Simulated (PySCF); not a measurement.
# Methylketene (C₃H₄O): electronic excitations at several levels of theory, part 2 of 2

PySCF 2.14.0. Atoms count from 0.

## 9. Ultraviolet spectrum: CAM-B3LYP/def2-SVPD

The job: settings as JSON, then the geometry in Å.

```
{"job": {"kind": "uv", "xc": "CAM-B3LYP", "basis": "def2-SVPD", "ip": true}, "charge": 0, "multiplicity": 1}
C     -0.900653    -0.337945    -0.093444
C      0.314111     0.487369     0.229495
C      1.547061     0.146669    -0.082028
O      2.637097    -0.153923    -0.357977
H     -0.631594    -1.260129    -0.627442
H     -1.603476     0.221622    -0.730507
H     -1.439161    -0.630774     0.822220
H      0.214834     1.441461     0.755982
```

Method: TDDFT CAM-B3LYP/def2-SVPD, vertical, gas phase, core orbitals frozen in the response.

The program printed:

```text
coarse grid: 6824 points
cycle   1  E = -191.5601491930  dE =  5.586e-01  |g| = 6.387e-01  |ddm| = 3.665e+00
cycle   2  E = -191.4231663808  dE =  1.370e-01  |g| = 1.107e+00  |ddm| = 1.287e+00
cycle   3  E = -191.6417796854  dE = -2.186e-01  |g| = 1.042e-01  |ddm| = 8.204e-01
cycle   4  E = -191.6440138193  dE = -2.234e-03  |g| = 4.280e-02  |ddm| = 1.535e-01
cycle   5  E = -191.6444775232  dE = -4.637e-04  |g| = 6.052e-03  |ddm| = 5.990e-02
cycle   6  E = -191.6444897222  dE = -1.220e-05  |g| = 1.766e-03  |ddm| = 1.344e-02
cycle   7  E = -191.6444910935  dE = -1.371e-06  |g| = 5.866e-04  |ddm| = 3.451e-03
final grid: 66320 points
cycle   8  E = -191.6877768415  dE = -1.591e-05  |g| = 2.479e-03  |ddm| = 4.254e-02
cycle   9  E = -191.6877758866  dE =  9.549e-07  |g| = 3.448e-03  |ddm| = 7.023e-03
cycle  10  E = -191.6877783036  dE = -2.417e-06  |g| = 5.922e-04  |ddm| = 3.084e-03
cycle  11  E = -191.6877783730  dE = -6.941e-08  |g| = 1.089e-04  |ddm| = 6.845e-04
cycle  12  E = -191.6877783757  dE = -2.683e-09  |g| = 4.079e-05  |ddm| = 2.723e-04
cycle  13  E = -191.6877783762  dE = -4.928e-10  |g| = 1.119e-05  |ddm| = 7.967e-05
converged SCF energy = -191.6877783762

Static polarisability (au): isotropic 40.363, principal 30.467 33.556 57.065

Singlet excitations
state   eV       nm        f      main configurations
  1   3.5398    350.3   0.00000   H->L 0.95
  2   6.0168    206.1   0.00894   H->L+1 0.93
  3   7.1013    174.6   0.00842   H->L+2 0.81, H->L+3 0.13
  4   7.3199    169.4   0.00002   H->L+3 0.82, H->L+2 0.12
  5   7.5809    163.5   0.15100   H->L+4 0.76, H-1->L 0.12
  6   8.3668    148.2   0.00916   H->L+5 0.95
  7   8.5227    145.5   0.00277   H->L+6 0.86
  8   8.8468    140.1   0.08042   H->L+8 0.89
  9   8.9845    138.0   0.02866   H->L+9 0.58, H->L+7 0.13, H-4->L 0.09
 10   9.1234    135.9   0.04667   H-1->L 0.76, H-2->L 0.13

Triplet excitations (Tamm-Dancoff, eV): 3.1855 5.1955 5.8099 6.9972
Vertical ionisation energy (delta-SCF) = 9.1273 eV
```

Wall time 15 s (1 thread of Arm Neoverse V1, shared host); peak memory 0.51 GiB.

Key values: HOMO -7.99 eV, LUMO 0.21 eV; lowest singlet 3.54 eV.

## 10. TDDFT and polarisability: wB97X-D/def2-SVPD

Same as in step 9 but for these lines:

```diff
@@ -1,2 +1,2 @@
-{"job": {"kind": "uv", "xc": "CAM-B3LYP", "basis": "def2-SVPD", "ip": true}, "charge": 0, "multiplicity": 1}
+{"job": {"kind": "uv", "xc": "wB97X-D", "basis": "def2-SVPD", "ip": true}, "charge": 0, "multiplicity": 1}
 C     -0.900653    -0.337945    -0.093444
```

With the program's defaults for keys left out, this is: TDDFT wB97X-D/def2-SVPD, vertical, gas phase, core orbitals frozen in the response.

The program printed:

```text
coarse grid: 6824 points
cycle   1  E = -191.5932900194  dE =  5.702e-01  |g| = 6.389e-01  |ddm| = 3.456e+00
cycle   2  E = -191.4931175732  dE =  1.002e-01  |g| = 1.018e+00  |ddm| = 1.239e+00
cycle   3  E = -191.6770163444  dE = -1.839e-01  |g| = 8.254e-02  |ddm| = 7.611e-01
cycle   4  E = -191.6784025192  dE = -1.386e-03  |g| = 3.629e-02  |ddm| = 1.334e-01
cycle   5  E = -191.6787477034  dE = -3.452e-04  |g| = 5.852e-03  |ddm| = 5.710e-02
cycle   6  E = -191.6787610753  dE = -1.337e-05  |g| = 1.469e-03  |ddm| = 1.627e-02
cycle   7  E = -191.6787623690  dE = -1.294e-06  |g| = 5.709e-04  |ddm| = 4.278e-03
final grid: 66320 points
cycle   8  E = -191.7151959040  dE = -5.340e-05  |g| = 4.004e-03  |ddm| = 7.928e-02
cycle   9  E = -191.7151957894  dE =  1.146e-07  |g| = 4.563e-03  |ddm| = 1.321e-02
cycle  10  E = -191.7151995820  dE = -3.793e-06  |g| = 7.619e-04  |ddm| = 4.105e-03
cycle  11  E = -191.7151996875  dE = -1.055e-07  |g| = 3.842e-04  |ddm| = 1.299e-03
cycle  12  E = -191.7151997289  dE = -4.137e-08  |g| = 6.208e-05  |ddm| = 6.807e-04
cycle  13  E = -191.7151997306  dE = -1.777e-09  |g| = 2.705e-05  |ddm| = 1.468e-04
cycle  14  E = -191.7151997310  dE = -4.043e-10  |g| = 6.424e-06  |ddm| = 9.731e-05
converged SCF energy = -191.7151997310

Static polarisability (au): isotropic 40.436, principal 30.781 33.587 56.939

Singlet excitations
state   eV       nm        f      main configurations
  1   3.5883    345.5   0.00000   H->L 0.97
  2   6.2514    198.3   0.01314   H->L+1 0.93
  3   7.4302    166.9   0.00858   H->L+2 0.70, H->L+3 0.23
  4   7.6311    162.5   0.14548   H->L+4 0.74, H-1->L 0.14
  5   7.6596    161.9   0.00008   H->L+3 0.71, H->L+2 0.23
  6   8.6278    143.7   0.01502   H->L+5 0.94
  7   8.8396    140.3   0.00135   H->L+6 0.77, H->L+9 0.13
  8   9.0744    136.6   0.09550   H-1->L 0.43, H->L+8 0.34, H-2->L 0.13
  9   9.1232    135.9   0.00695   H-4->L 0.51, H-3->L 0.35
 10   9.1603    135.3   0.01582   H->L+8 0.58, H-1->L 0.30

Triplet excitations (Tamm-Dancoff, eV): 3.2676 5.3400 6.1675 7.1756
Vertical ionisation energy (delta-SCF) = 9.0698 eV
```

Run time: 15 s. Hardware: 1 thread of Arm Neoverse V1, shared host; peak memory 0.5 GiB.

Key values: HOMO -8.50 eV, LUMO 0.92 eV; lowest singlet 3.59 eV.

## 11. Excited states and response: LC-wPBE/def2-SVPD

Same as in step 10 but for these lines:

```diff
@@ -1,2 +1,2 @@
-{"job": {"kind": "uv", "xc": "wB97X-D", "basis": "def2-SVPD", "ip": true}, "charge": 0, "multiplicity": 1}
+{"job": {"kind": "uv", "xc": "LC-wPBE", "basis": "def2-SVPD", "ip": true}, "charge": 0, "multiplicity": 1}
 C     -0.900653    -0.337945    -0.093444
```

Level: TDDFT LC-wPBE/def2-SVPD, vertical, gas phase, core orbitals frozen in the response.

The program printed:

```text
coarse grid: 6824 points
cycle   1  E = -191.5235078192  dE =  6.157e-01  |g| = 6.530e-01  |ddm| = 3.414e+00
cycle   2  E = -191.4577710281  dE =  6.574e-02  |g| = 9.475e-01  |ddm| = 1.221e+00
cycle   3  E = -191.6139144938  dE = -1.561e-01  |g| = 6.797e-02  |ddm| = 7.167e-01
cycle   4  E = -191.6148513157  dE = -9.368e-04  |g| = 3.383e-02  |ddm| = 1.206e-01
cycle   5  E = -191.6151708201  dE = -3.195e-04  |g| = 6.883e-03  |ddm| = 5.528e-02
cycle   6  E = -191.6151921951  dE = -2.138e-05  |g| = 1.761e-03  |ddm| = 1.646e-02
cycle   7  E = -191.6151948930  dE = -2.698e-06  |g| = 7.664e-04  |ddm| = 5.514e-03
final grid: 66320 points
cycle   8  E = -191.6556586533  dE = -1.109e-05  |g| = 3.102e-03  |ddm| = 3.163e-02
cycle   9  E = -191.6556578234  dE =  8.299e-07  |g| = 4.024e-03  |ddm| = 6.753e-03
cycle  10  E = -191.6556608821  dE = -3.059e-06  |g| = 3.847e-04  |ddm| = 3.151e-03
cycle  11  E = -191.6556609196  dE = -3.750e-08  |g| = 1.338e-04  |ddm| = 6.140e-04
cycle  12  E = -191.6556609273  dE = -7.675e-09  |g| = 4.020e-05  |ddm| = 3.004e-04
cycle  13  E = -191.6556609283  dE = -1.024e-09  |g| = 2.023e-05  |ddm| = 8.968e-05
cycle  14  E = -191.6556609286  dE = -2.516e-10  |g| = 4.540e-06  |ddm| = 5.614e-05
converged SCF energy = -191.6556609286

Static polarisability (au): isotropic 39.605, principal 29.896 32.722 56.197

Singlet excitations
state   eV       nm        f      main configurations
  1   3.5776    346.6   0.00000   H->L 0.91
  2   6.5331    189.8   0.01124   H->L+1 0.85
  3   7.7147    160.7   0.17770   H->L+4 0.77, H-1->L 0.11
  4   7.8092    158.8   0.00723   H->L+2 0.55, H->L+3 0.33
  5   8.0464    154.1   0.00038   H->L+3 0.55, H->L+2 0.32
  6   8.9491    138.5   0.02145   H->L+5 0.87
  7   9.2072    134.7   0.00083   H->L+6 0.64, H->L+9 0.21
  8   9.3268    132.9   0.00297   H-5->L 0.58, H-3->L 0.25
  9   9.5477    129.9   0.09169   H->L+8 0.81, H->L+11 0.09
 10   9.6750    128.1   0.11341   H-1->L 0.77

Triplet excitations (Tamm-Dancoff, eV): 3.1903 5.1125 6.2939 7.1302
Vertical ionisation energy (delta-SCF) = 9.1351 eV
```

Wall time 19 s (1 thread of Arm Neoverse V1, shared host); peak memory 0.49 GiB.

Key values: HOMO -9.29 eV, LUMO 1.47 eV; lowest singlet 3.58 eV.

## 12. TDDFT and polarisability: PBE0/6-31G*

Same as in step 11 but for these lines:

```diff
@@ -1,2 +1,2 @@
-{"job": {"kind": "uv", "xc": "LC-wPBE", "basis": "def2-SVPD", "ip": true}, "charge": 0, "multiplicity": 1}
+{"job": {"kind": "uv", "xc": "PBE0", "basis": "6-31G*"}, "charge": 0, "multiplicity": 1}
 C     -0.900653    -0.337945    -0.093444
```

Level: TDDFT PBE0/6-31G*, vertical, gas phase, core orbitals frozen in the response.

The program printed:

```text
coarse grid: 6824 points
cycle   1  E = -191.6367624870  dE =  5.280e-01  |g| = 6.378e-01  |ddm| = 2.751e+00
cycle   2  E = -191.4170049816  dE =  2.198e-01  |g| = 1.260e+00  |ddm| = 1.277e+00
cycle   3  E = -191.7113952397  dE = -2.944e-01  |g| = 1.841e-01  |ddm| = 9.133e-01
cycle   4  E = -191.7193117256  dE = -7.916e-03  |g| = 5.442e-02  |ddm| = 1.904e-01
cycle   5  E = -191.7200276128  dE = -7.159e-04  |g| = 1.245e-02  |ddm| = 5.880e-02
cycle   6  E = -191.7200690467  dE = -4.143e-05  |g| = 2.133e-03  |ddm| = 1.392e-02
cycle   7  E = -191.7200701162  dE = -1.070e-06  |g| = 6.182e-04  |ddm| = 2.196e-03
final grid: 66320 points
cycle   8  E = -191.6851394075  dE =  2.143e-06  |g| = 1.033e-02  |ddm| = 1.383e-02
cycle   9  E = -191.6850675521  dE =  7.186e-05  |g| = 2.143e-02  |ddm| = 2.172e-02
cycle  10  E = -191.6851615973  dE = -9.405e-05  |g| = 1.761e-03  |ddm| = 1.553e-02
cycle  11  E = -191.6851623368  dE = -7.395e-07  |g| = 1.152e-04  |ddm| = 1.440e-03
cycle  12  E = -191.6851623398  dE = -3.008e-09  |g| = 4.186e-05  |ddm| = 1.528e-04
cycle  13  E = -191.6851623403  dE = -4.247e-10  |g| = 9.579e-06  |ddm| = 4.243e-05
converged SCF energy = -191.6851623403

Static polarisability (au): isotropic 32.068, principal 20.218 26.138 49.848

Singlet excitations
state   eV       nm        f      main configurations
  1   3.5959    344.8   0.00002   H->L 1.00
  2   7.8631    157.7   0.08576   H->L+1 0.65, H-1->L 0.24, H-2->L 0.09
  3   8.2531    150.2   0.00020   H->L+2 0.94
  4   8.7346    141.9   0.00004   H->L+3 0.87, H->L+4 0.10
  5   8.9179    139.0   0.02726   H-1->L 0.58, H-2->L 0.34
  6   9.0061    137.7   0.00399   H-3->L 0.52, H-4->L 0.39
  7   9.0761    136.6   0.01505   H->L+4 0.80
  8   9.9242    124.9   0.30748   H->L+5 0.79, H-2->L 0.15
  9   9.9694    124.4   0.00406   H-4->L 0.56, H-3->L 0.43
 10  10.2641    120.8   0.48309   H-2->L 0.27, H-5->L 0.23, H->L+1 0.16

Triplet excitations (Tamm-Dancoff, eV): 3.1823 5.3367 7.0127 7.6973
```

Run time: 3.8 s. Hardware: 1 thread of Arm Neoverse V1, shared host; peak memory 0.34 GiB.

Key values: HOMO -6.31 eV, LUMO -0.54 eV; lowest singlet 3.60 eV.

## 13. Ultraviolet spectrum: PBE0/def2-SVP

Same as in step 12 but for these lines:

```diff
@@ -1,2 +1,2 @@
-{"job": {"kind": "uv", "xc": "PBE0", "basis": "6-31G*"}, "charge": 0, "multiplicity": 1}
+{"job": {"kind": "uv", "xc": "PBE0", "basis": "def2-SVP"}, "charge": 0, "multiplicity": 1}
 C     -0.900653    -0.337945    -0.093444
```

Level: TDDFT PBE0/def2-SVP, vertical, gas phase, core orbitals frozen in the response.

The program printed:

```text
coarse grid: 6824 points
cycle   1  E = -191.4341480529  dE =  4.962e-01  |g| = 6.302e-01  |ddm| = 2.993e+00
cycle   2  E = -191.2063178365  dE =  2.278e-01  |g| = 1.273e+00  |ddm| = 1.351e+00
cycle   3  E = -191.5068435251  dE = -3.005e-01  |g| = 1.791e-01  |ddm| = 9.670e-01
cycle   4  E = -191.5144348412  dE = -7.591e-03  |g| = 5.384e-02  |ddm| = 1.967e-01
cycle   5  E = -191.5151381177  dE = -7.033e-04  |g| = 1.166e-02  |ddm| = 6.401e-02
cycle   6  E = -191.5151742351  dE = -3.612e-05  |g| = 2.202e-03  |ddm| = 1.445e-02
cycle   7  E = -191.5151754073  dE = -1.172e-06  |g| = 5.200e-04  |ddm| = 2.529e-03
final grid: 66320 points
cycle   8  E = -191.5496421839  dE =  1.670e-06  |g| = 1.050e-02  |ddm| = 1.917e-02
cycle   9  E = -191.5495642114  dE =  7.797e-05  |g| = 2.215e-02  |ddm| = 2.297e-02
cycle  10  E = -191.5496647076  dE = -1.005e-04  |g| = 1.607e-03  |ddm| = 1.687e-02
cycle  11  E = -191.5496653330  dE = -6.255e-07  |g| = 1.076e-04  |ddm| = 1.469e-03
cycle  12  E = -191.5496653356  dE = -2.614e-09  |g| = 3.840e-05  |ddm| = 1.606e-04
cycle  13  E = -191.5496653360  dE = -3.625e-10  |g| = 9.067e-06  |ddm| = 4.167e-05
converged SCF energy = -191.5496653360

Static polarisability (au): isotropic 33.109, principal 22.194 26.781 50.353

Singlet excitations
state   eV       nm        f      main configurations
  1   3.6101    343.4   0.00000   H->L 0.99
  2   7.4291    166.9   0.00005   H->L+2 0.94
  3   7.7927    159.1   0.09128   H->L+1 0.64, H-1->L 0.23, H-2->L 0.11
  4   8.0604    153.8   0.00156   H->L+3 0.94
  5   8.4123    147.4   0.01846   H->L+4 0.94
  6   8.7632    141.5   0.03421   H-1->L 0.63, H-2->L 0.25
  7   9.0054    137.7   0.00088   H-3->L 0.59, H-4->L 0.39
  8   9.2214    134.5   0.08751   H->L+5 0.90, H-2->L 0.08
  9   9.8756    125.5   0.00522   H-4->L 0.59, H-3->L 0.40
 10  10.1684    121.9   0.66584   H-2->L 0.41, H-5->L 0.18, H->L+1 0.18

Triplet excitations (Tamm-Dancoff, eV): 3.2020 5.3208 7.0032 7.1106
```

Run time: 4.4 s. Hardware: 1 thread of Arm Neoverse V1, shared host; peak memory 0.37 GiB.

This run: HOMO -6.49 eV, LUMO -0.74 eV; lowest singlet 3.61 eV.

## 14. Ultraviolet spectrum: PBE0/def2-TZVP

Same as in step 13 but for these lines:

```diff
@@ -1,2 +1,2 @@
-{"job": {"kind": "uv", "xc": "PBE0", "basis": "def2-SVP"}, "charge": 0, "multiplicity": 1}
+{"job": {"kind": "uv", "xc": "PBE0", "basis": "def2-TZVP"}, "charge": 0, "multiplicity": 1}
 C     -0.900653    -0.337945    -0.093444
```

Method: TDDFT PBE0/def2-TZVP, vertical, gas phase, core orbitals frozen in the response.

The program printed:

```text
coarse grid: 6824 points
cycle   1  E = -191.6910281496  dE =  5.196e-01  |g| = 6.437e-01  |ddm| = 2.256e+00
cycle   2  E = -191.4720091154  dE =  2.190e-01  |g| = 1.284e+00  |ddm| = 1.196e+00
cycle   3  E = -191.7632006683  dE = -2.912e-01  |g| = 1.836e-01  |ddm| = 8.778e-01
cycle   4  E = -191.7706654468  dE = -7.465e-03  |g| = 5.947e-02  |ddm| = 1.433e-01
cycle   5  E = -191.7714564321  dE = -7.910e-04  |g| = 1.516e-02  |ddm| = 5.004e-02
cycle   6  E = -191.7715135196  dE = -5.709e-05  |g| = 2.568e-03  |ddm| = 1.301e-02
cycle   7  E = -191.7715150882  dE = -1.569e-06  |g| = 5.459e-04  |ddm| = 2.427e-03
final grid: 66320 points
cycle   8  E = -191.7655037307  dE = -1.479e-05  |g| = 1.081e-02  |ddm| = 4.196e-02
cycle   9  E = -191.7654275438  dE =  7.619e-05  |g| = 2.257e-02  |ddm| = 1.759e-02
cycle  10  E = -191.7655254457  dE = -9.790e-05  |g| = 1.812e-03  |ddm| = 1.325e-02
cycle  11  E = -191.7655261550  dE = -7.093e-07  |g| = 2.070e-04  |ddm| = 1.221e-03
cycle  12  E = -191.7655261643  dE = -9.286e-09  |g| = 5.327e-05  |ddm| = 1.752e-04
cycle  13  E = -191.7655261649  dE = -6.524e-10  |g| = 1.250e-05  |ddm| = 4.825e-05
converged SCF energy = -191.7655261649

Static polarisability (au): isotropic 38.309, principal 28.144 31.038 55.746

Singlet excitations
state   eV       nm        f      main configurations
  1   3.6024    344.2   0.00000   H->L 0.99
  2   6.5946    188.0   0.00473   H->L+1 0.96
  3   7.4625    166.1   0.00800   H->L+3 0.95
  4   7.6428    162.2   0.10613   H->L+2 0.68, H-1->L 0.20, H-2->L 0.10
  5   7.7904    159.1   0.00357   H->L+4 0.96
  6   8.5191    145.5   0.06590   H->L+5 0.88
  7   8.7262    142.1   0.01308   H-1->L 0.59, H-2->L 0.24, H->L+5 0.11
  8   8.8760    139.7   0.00385   H->L+6 0.88
  9   8.9755    138.1   0.00026   H-3->L 0.53, H-4->L 0.34, H->L+6 0.11
 10   9.7994    126.5   0.00004   H->L+7 0.97

Triplet excitations (Tamm-Dancoff, eV): 3.1988 5.2801 6.3130 7.0013
```

It took 9.9 s on 1 thread of Arm Neoverse V1, shared host; peak memory 0.56 GiB.

Key values: HOMO -6.59 eV, LUMO -0.85 eV; lowest singlet 3.60 eV.

## 15. Comparing the runs: electronic excitations

Excitations and ground-state properties, with basis size and wall time:

| run | lowest singlet (eV) | brightest (eV) | f | gap (eV) | α (Å³) | μ (D) | functions | time |
| --- | --- | --- | --- | --- | --- | --- | --- | --- |
| HF/def2-SVPD | 3.89 | 8.15 | 0.255 | 11.95 | 5.72 | 2.24 | 115 | 3.1 s |
| LDA/def2-SVPD | 3.40 | 7.46 | 0.057 | 3.25 | 6.22 | 1.92 | 115 | 16 s |
| PBE/def2-SVPD | 3.45 | 7.18 | 0.058 | 3.33 | 6.16 | 1.81 | 115 | 23 s |
| B3LYP/def2-SVPD | 3.52 | 7.46 | 0.120 | 5.21 | 6.04 | 1.93 | 115 | 20 s |
| PBE0/def2-SVPD | 3.57 | 7.57 | 0.125 | 5.69 | 5.98 | 1.93 | 115 | 12 s |
| BHandHLYP/def2-SVPD | 3.65 | 7.77 | 0.175 | 7.99 | 5.87 | 2.07 | 115 | 13 s |
| CAM-B3LYP/def2-SVPD | 3.54 | 7.58 | 0.151 | 8.20 | 5.98 | 1.97 | 115 | 15 s |
| wB97X-D/def2-SVPD | 3.59 | 7.63 | 0.145 | 9.41 | 5.99 | 1.96 | 115 | 15 s |
| LC-wPBE/def2-SVPD | 3.58 | 7.71 | 0.178 | 10.77 | 5.87 | 1.91 | 115 | 19 s |
| PBE0/6-31G* | 3.60 | 10.26 | 0.483 | 5.76 | 4.75 | 1.76 | 64 | 3.8 s |
| PBE0/def2-SVP | 3.61 | 10.17 | 0.666 | 5.76 | 4.91 | 1.72 | 76 | 4.4 s |
| PBE0/def2-TZVP | 3.60 | 7.64 | 0.106 | 5.73 | 5.68 | 1.85 | 148 | 9.9 s |

Measured dipole: 1.79 D (gas; NIST CCCBDB Release 22 (SRD 101), experimental dipoles).

## 16. Results

What follows sums up all 2 parts.

| quantity | value |
| --- | --- |
| point group | Cs |
| rotational constants (main isotopes) | 39.87, 4.45, 4.11 GHz |
| lowest singlet (HF/def2-SVPD) | 3.89 eV (318 nm), f = 0.000 |
| brightest single state of those computed | state 4, 8.15 eV, f = 0.255 |
| lowest triplet | 3.55 eV |
| range of the lowest singlet | 3.40 to 3.89 eV |

Single values in the summary come from the first run of each kind that ended normally (HF/def2-SVPD), which need not be the best level. The start was shaken at random, so part of the energy gained undoes that. Relaxing lowered the energy by 1.315 eV in 6 steps; the close pair that moved most is C2–O3, from 1.322 to 1.164 Å. The first singlet state (HOMO→LUMO+3 0.47, HOMO→LUMO 0.23) lies at 3.89 eV and is dark; of the 10 states computed, the strongest absorption comes from state 4 at 8.15 eV. The lowest triplet lies 0.34 eV below the lowest singlet (triplets in Tamm-Dancoff, singlets in full TDDFT). The dipole moment, 2.24 D, compares with 1.79 D measured. The lowest singlet runs from 3.40 eV (LDA/def2-SVPD) to 3.89 eV (HF/def2-SVPD), while the orbital gap spans 3.25 to 11.95 eV. The lowest state need not be the same one in every run. The runs solved for a few states only, so the brightest column depends on that window. For the measured dipole, PBE/def2-SVPD misses least (0.02 D, 23 s) and HF/def2-SVPD most (0.45 D, 3.1 s). One molecule ranks no method: errors cancel, and vibration and temperature are missing from all runs.
